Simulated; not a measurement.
A short materials screen. Quarter-wave mirrors, gratings and waveguides shrink as index contrast grows, but a high index comes with a small gap.

The reference row is monoclinic HfO2. Wavelength 1310 nm (photon energy 0.95 eV). Each row is paired with the reference in a quarter-wave stack; only crystals with a gap above the photon energy were drawn.

Computed with a plane-wave PAW program. ε∞: LDA, linear response, mean over directions (which differ by under 30 %); gap: HSE06, on its own or a semilocal cell. Cells of the HSE06 gaps: its own cell for 6H-ZnO, β-Ga2O3, monoclinic HfO2, ZnInGaO4, ZnSnO3; the r²SCAN cell for TiO2 (C2/m, mS24).

Model phases, started by placing the elements on a structure type or from a typed cell, with no claim that they are known: 6H-ZnO. TiO2 (C2/m, mS24) is the bronze phase, TiO2(B), a known metastable form. ZnInGaO4 is an ordered model, with Ga and Zn in separate layers; in the real crystal they share one site at random. Spin–orbit coupling is left out unless named; it moves the gap of β-Ga2O3, monoclinic HfO2, ZnInGaO4, ZnSnO3 by under 0.05 eV.

```
crystal                       ε∞  E_g (eV)  measured gap (eV)
--------------------------  ----  --------  -----------------
6H-ZnO                      5.27      2.42                  –
β-Ga2O3                     4.08      4.17               4.85
monoclinic HfO2, reference  4.98      5.72               5.70
TiO2 (C2/m, mS24)           6.09      4.38                  –
ZnInGaO4 (R3m)              4.49      3.03                  –
ZnSnO3 (R3c)                4.80      3.19                  –
```

Working rules: n = √ε∞; layer = λ/4n; stop band = (4/π) arcsin(|n − n_ref|/(n + n_ref)), arcsin in radians; Moss product n⁴E_g.

Question: Work out n, quarter wave, stop-band width and Moss product for ZnInGaO4.

Answer: 
1. n = √4.49 = 2.119
2. quarter wave: 1310/(4 × 2.119) = 155 nm
3. stop-band width: 127.3 × arcsin(|2.119 − 2.232|/(2.119 + 2.232)) = 3.3 % of the centre frequency
4. Moss product: 2.119⁴ × 3.03 = 61 eV

Question: Put the candidates in order of stop-band width, highest first.

Answer: The same steps for every row:

```
crystal                         n  quarter wave (nm)  stop band (% of the centre frequency)  n⁴E_g (eV)
--------------------------  -----  -----------------  -------------------------------------  ----------
6H-ZnO                      2.296                143                                    1.8          67
β-Ga2O3                     2.020                162                                    6.3          69
monoclinic HfO2, reference  2.232                147                                    0.0         140
TiO2 (C2/m, mS24)           2.468                133                                    6.4         160
ZnInGaO4 (R3m)              2.119                155                                    3.3          61
ZnSnO3 (R3c)                2.191                149                                    1.2          74
```

By stop-band width (highest first): TiO2 (C2/m, mS24) (6.4 ± 3.8) ≈ β-Ga2O3 (6.3 ± 3.8) ≈ ZnInGaO4 (3.3 ± 3.8) ≈ 6H-ZnO (1.8 ± 3.8) ≈ ZnSnO3 (1.2 ± 3.8). The ± follows from allowances picked for this note (ε∞ 12 %, 0.25 % of the centre frequency on the figure itself), carried to first order and added in quadrature, each row's own inputs moving alone; ≈ joins neighbours closer than their two ± added in quadrature.

By the computed gaps, two-photon absorption (gap under 1.89 eV) is open in no row. The Moss product runs from 61 to 160 eV, so it is a rough rule; rows at the high end give the most index for their gap.

Gap, computed minus measured: β-Ga2O3 −0.68 eV, monoclinic HfO2 +0.02 eV.

ε∞ is the long-wavelength electronic value; dispersion raises indices towards the gap. LDA's gaps are too small, which makes ε∞ too high. In ZnO the excess is well beyond the 12 % allowance, so its real index is clearly lower than the one listed, and its place in the order is not to be relied on. HSE06 gaps come from coarse meshes and special points. Where several phases of a formula are at hand, those over 0.1 eV/atom above the lowest were not drawn (by r²SCAN where it compared them, else by the largest value; a layered or molecular lowest phase counts only with a dispersion term); other phases could lie lower still. Crystals of Pb, Bi, Tl or Hg, those whose gap spin–orbit coupling moves by over 0.3 eV, and those of Te, I or Sb with no such test at hand were not drawn. Rows were sampled with a lean to familiar crystals, related or not, whatever their agreement with measurement; tables with many equal figures were not kept. Limits of the draw: gap 0.2 eV or more above the photon energy; for ε, a gap over 0.5 eV at its level, values under 300, no layered crystals; no unfamiliar magnets, and cubic perovskites only if shown or known to be stable. As a rule kept out of such tables: 4f compounds, open-shell compounds run without a Hubbard term, cells found unstable in the tests at hand, cells close to a higher symmetry, and runs set to a pressure or over 12 % in volume from the crystal's fullest run. A dash marks a value that is not given here.

A measured value of the kinds listed is shown where the reference table holds a checked lead value of that kind for the structure, not marked there as doubtful, approximate or recalled, whatever its agreement with ours; values from the Materials Project, the COD, web pages and sources after 2024 are not used, and direct gaps only where our runs find the gap direct. Measured values: β-Ga2O3 gap (ARPES, indirect, as cited; room temperature), as given in Mengle et al. 2016, arXiv:1902.02681. monoclinic HfO2 gap (temperature not stated), as given in Choudhary et al. 2018, arXiv:1804.01032. Differences from them hold thermal and zero-point effects unless the basis says static lattice.
